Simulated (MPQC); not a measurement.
# AlCl (aluminium monochloride) at B3LYP/cc-pVTZ

Aim: energy and gradient of AlCl (aluminium monochloride). 

The results are computed with MPQC 2.3.1.

**Experimental background.**

For the free AlCl molecule, ultraviolet absorption in laser-ablated gas cooled by helium puts the A¹Π(v′=0) ← X¹Σ⁺(v=0) Q branch of Al³⁵Cl, a peak of overlapping lines, at 38237.4877 ± 0.0005 cm⁻¹ [1]. Laser-induced fluorescence in a cryogenic buffer-gas beam used the same Q transitions, at a nominal wavelength of 261.5 nm [2]. A Dunham fit to the absorption data, which cover only the 0–0 and 1–1 bands, gives a minimum-to-minimum energy Tₑ of 38253.22 ± 0.02 cm⁻¹ [1]. The Q-branch peak lies about 16 cm⁻¹ below this, chiefly because the zero-point energy is smaller in the A state.

For the A state, the fit gives harmonic frequencies ωₑ of 452.54 ± 0.05 cm⁻¹ (Al³⁵Cl) and 447.19 ± 0.05 cm⁻¹ (Al³⁷Cl) [1]; anharmonicity puts the fundamentals about 11 cm⁻¹ lower. The rotational constants Bₑ are 0.24535 ± 0.00002 and 0.23958 ± 0.00002 cm⁻¹, respectively [1]. The equilibrium bond length is reported as 2.1220 Å [1], but Bₑ implies a bond about 0.002 Å longer, so the third decimal is doubtful.

For the a³Π₁ state, two experimental Tₑ values quoted from earlier work are 24593.84 and 24855.46 cm⁻¹ [1]. Their difference is close to the zero-point energy of the triplet state, so the higher value may refer to its v=0 level, counted from the ground-state minimum, rather than to its own minimum. The same two experiments give a³Π₁–a³Π₀ splittings of 65.84 and 62.36 cm⁻¹, and a³Π₂–a³Π₁ splittings of 64.16 and 64.29 cm⁻¹ [1]; the spread is thus much larger for the lower interval.

Sources

[1] "Spectroscopy on the $A^1\Pi \leftarrow X^1\Sigma^+$ Transition of Buffer-Gas Cooled AlCl" (2021, arXiv:2105.01211)
[2] "Low Duty Cycle Pulsed UV Technique for Spectroscopy of Aluminum Monochloride" (2024, arXiv:2406.03483)

This is context; the session makes no direct comparison.

## 1. The system as given

AlCl: 2 atoms, total charge 0, spin state singlet. SMILES: `[Al][Cl]`. The bond length is the measured one.

Bond lengths: Al1–Cl2 2.130 Å.

## 2. Energy and gradient at B3LYP/cc-pVTZ

The input, job.in:

```
% emacs should use -*- KeyVal -*- mode
molecule<Molecule>: (
   symmetry = c1
   unit = bohr
   { atoms geometry } = {
      Al [ 0.00000000     0.00000000     0.00000000 ]
      Cl [ 0.00000000     0.00000000     4.02533018 ]
   }
)
basis<GaussianBasisSet>: (
   name = "cc-pVTZ"
   molecule = $:molecule
   basisdir = "."
   puream = yes
)
mpqc: (
   checkpoint = no
   savestate = no
   restart = no
   do_energy = yes
   do_gradient = yes
   optimize = no
   mole<CLKS>: (
      molecule = $:molecule
      basis = $:basis
      total_charge = 0
      memory = 1000000000
      print_evals = yes
      print_npa = yes
      maxiter = 120
      value_accuracy = 1e-08
      functional<StdDenFunctional>: ( name = "B3LYP" )
      integrator<RadialAngularIntegrator>: ( grid = xfine )
      guess_wavefunction<CLHF>: (
         molecule = $:molecule
         total_charge = 0
         memory = 1000000000
         value_accuracy = 1e-3
         basis<GaussianBasisSet>: (
            name = "3-21G"
            molecule = $:molecule
         )
      )
   )
)
```

The basis set cc-pVTZ is read from a file made from the Basis Set Exchange's data (not shown).

Started as:

```
$ mpqc job.in > job.out
```

The program printed:

```text
MPQC: Massively Parallel Quantum Chemistry
                                   Version 2.3.1

  Using IntegralV3 by default for molecular integrals evaluation

      CLSCF::init: total charge = 0

      docc = [ 15 ]
      nbasis = 26

  CLSCF::init: total charge = 0

  docc = [ 15 ]
  nbasis = 68

  Molecular formula AlCl

  MPQC options:
    matrixkit     = <ReplSCMatrixKit>
    restart       = no
    checkpoint    = no
    savestate     = no
    do_energy     = yes
    do_gradient   = yes
    optimize      = no
    write_pdb     = no
    print_mole    = yes
    print_timings = yes

  SCF::compute: energy accuracy = 1.0000000e-08

  nuclear repulsion energy =   54.9023285340

  integral intermediate storage = 1153255 bytes
  integral cache = 998809209 bytes
  Projecting guess wavefunction into the present basis set

      SCF::compute: energy accuracy = 1.0000000e-03

      nuclear repulsion energy =   54.9023285340
[... 10 lines left out ...]
      iter     1 energy = -696.9285657107 delta = 3.69790e-01
[... 8 lines left out ...]
      total scf energy = -697.9537295849
[... 15 lines left out ...]
  Integrated electron density error = 0.000221705660
[... 4 lines left out ...]
  iter     5 energy = -702.7493132353 delta = 3.33697e-03
[... 4 lines left out ...]
  Integrated electron density error = -0.000003582703
[... 1 line left out ...]
  Integrated electron density error = 0.000000869046
[... 1 line left out ...]
  Integrated electron density error = 0.000000869044
  iter    10 energy = -702.7493972546 delta = 1.44675e-06
  Integrated electron density error = 0.000000869035
[... 1 line left out ...]
  Integrated electron density error = 0.000000869035
[... 1 line left out ...]
  Integrated electron density error = 0.000000869034
[... 16 lines left out ...]
  Integrated electron density error = 0.000000868084
[... 5 lines left out ...]
  Gradient of the MolecularEnergy:
[... 89 lines left out ...]
  input:                       0.01  0.01
```

Wall time 30 s (1 thread of Arm Neoverse V1, shared host); peak memory 0.2 GiB.

## 3. Results

Level: B3LYP/cc-pVTZ.

| quantity | value |
| --- | --- |
| total energy | -702.74940 Eh |
| HOMO energy | -6.80 eV |
| LUMO energy | -1.77 eV |
| HOMO–LUMO gap | 5.03 eV |
| largest force on an atom | 0.501 eV/Å |

In words: The largest force is 0.50 eV/Å: the shape isn't a stationary point for this species at this level.
